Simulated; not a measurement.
System: rock-salt RbF. Method: PBE (plane waves, PAW).

Numerical settings: plane-wave cutoff 520 eV, 10×10×10 k mesh, Fermi–Dirac smearing 0.01 eV, scalar-relativistic PAW data made under PBE.

Energies at three volumes about the minimum:

```
V (Å³/atom)  E − E_lowest (meV/atom)
-----------  -----------------------
23.209                          0.77
23.682                          0.00
24.156                          0.69
```

Q: Fit a parabola by hand: where is the minimum, what lattice constant follows, and what is the bulk modulus?

A: Slopes: (0.00 − 0.77)/(23.682 − 23.209) = -1.628 and (0.69 − 0.00)/(24.156 − 23.682) = 1.456 meV/Å³. Curvature E″ = 2 × (1.456 − (-1.628))/(24.156 − 23.209) = 6.513 meV/Å⁶. From the middle of the first interval, the slope vanishes at V0 = 23.4455 − (-1.628)/6.513 = 23.695 Å³/atom. B = V0 E″ = 23.695 × 6.513 meV/Å³ × 0.1602 GPa per meV/Å³ = 24.7 GPa. With 8 atoms in the cube, a = (8 × 23.695)^(1/3) = 5.744 Å. The full Birch–Murnaghan fit to all volumes gives V0 = 23.685 Å³/atom and B0 = 24.6 GPa.

Measured, for comparison: bulk modulus 30.1 GPa (4 K, no zero-point or thermal correction; as tabulated in Doll and Stoll (1998), arXiv:cond-mat/9801031). Computed less measured: bulk modulus -18 %.

The program is a code for electronic structure.
